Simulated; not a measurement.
Pt: computed property card

Pt:
```
Pt
1.0
    0.00000     1.96423     1.96423
    1.96423     0.00000     1.96423
    1.96423     1.96423     0.00000
Pt
1
Cartesian
  0.00000   0.00000   0.00000
```

Space group Fm-3m (No. 225), fcc (Cu type); conventional cell a = b = c = 3.928 Å, α = β = γ = 90.00°.

Method: PBE+D3(BJ) (plane waves, PAW). Geometry: relaxed at this level of theory. Other levels are named where they apply.

**Cell and energy**

```
Quantity               Value
---------------  -----------
Volume per atom     15.16 Å³
Density          21.37 g/cm³
```

**Electronic structure**

```
Item                                                                       Result
------------------------------------  -------------------------------------------
Electronic character                                            metallic (no gap)
Density of states at the Fermi level  2.0 states/eV per atom (mean over ±0.08 eV)
```

**Mechanics**

```
Property                                                                       Value
--------------------------------------------  --------------------------------------
Bulk modulus (Birch–Murnaghan fit)                                           276 GPa
Pressure derivative B′                                                           5.4
Elastic constants (relaxed ions, GPa)               C11 = 347, C12 = 241, C44 = 88.7
Mechanical stability                          stable (all eigenvalues of C positive)
Hill bulk and shear moduli                                          276 and 72.0 GPa
Young's modulus                                                              199 GPa
Poisson's ratio                                                                 0.38
Debye temperature from the elastic constants                                   249 K
```

Measured values beside these (the calculation is for a static lattice, so differences also hold thermal and zero-point effects unless the basis says static lattice):

```tsv
quantity	measured	PBE+D3(BJ)	basis and source
a (Å)	3.913	3.928	static lattice; 0 K; static lattice: zero-point anharmonic expansion removed; as given in Daniel Mejia-Rodriguez, S. B. Trickey, Physical review. B. (2018), arXiv:1807.09216
B₀ (GPa)	289	276	static lattice; 0 K; corrected for temperature and zero-point phonon effects; as given in H. Levämäki, M. P. J. Punkkinen, K. Kokko et al., Physical Review B (2014), arXiv:1402.3671
C11 (GPa)	358	347	0 K or low temperature; 0 K; low-temperature values given for 0 K; zero-point effects included; as given in Changle Li, Song Lu, Levente Vitos, Scripta Materialia (2021), arXiv:2102.01972
C12 (GPa)	254	241	0 K or low temperature; 0 K; low-temperature values given for 0 K; zero-point effects included; as given in Changle Li, Song Lu, Levente Vitos, Scripta Materialia (2021), arXiv:2102.01972
C44 (GPa)	77.4	88.7	0 K or low temperature; 0 K; low-temperature values given for 0 K; zero-point effects included; as given in Changle Li, Song Lu, Levente Vitos, Scripta Materialia (2021), arXiv:2102.01972
```

Symmetry was held in the PBE+D3(BJ) relaxation. The run is not spin-polarised. The pairwise dispersion correction was not fitted to metals. As this level gives no gap, shear constants depend on the k-mesh and smearing (Fermi–Dirac, 0.1 eV here). On the denser mesh and wider smearing of the elastic run this cell carries a stress of 0.4 GPa. Scalar-relativistic: spin–orbit coupling is off unless named, which matters more the heavier the elements.

Potentials: the later of the program's two PAW sets.
